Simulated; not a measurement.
# fcc Al, work function of the (111) face

Reference value: 4.32 eV (measured, temperature not stated, our sources range from 4.23 to 4.32; as tabulated in Tran et al. (2019), arXiv:1902.07811).

Task: What do LDA, PBE, PBEsol, RPBE, r²SCAN give, and how far is each from the reference?

Result: 
| level (code) | value (eV) | difference (eV) |
|---|---|---|
| LDA | 4.19 | -0.13 |
| PBE | 4.04 | -0.28 |
| PBEsol | 4.09 | -0.23 |
| RPBE | 3.97 | -0.35 |
| r²SCAN | 4.07 | -0.25 |

Closest of the ranked levels: LDA (-0.13 eV). Among them RPBE (-0.35 eV) misses by most. All 5 levels lie below the reference.

Computed faces are unreconstructed. RPBE: the PAW data were made under another functional than the one run. Each level is taken at its own relaxed cell. The program's density-functional and Hartree–Fock values are scalar-relativistic unless marked +SOC, with PAW data made under PBE.

Differences are worked out from the printed values.

The program is a first-principles code.
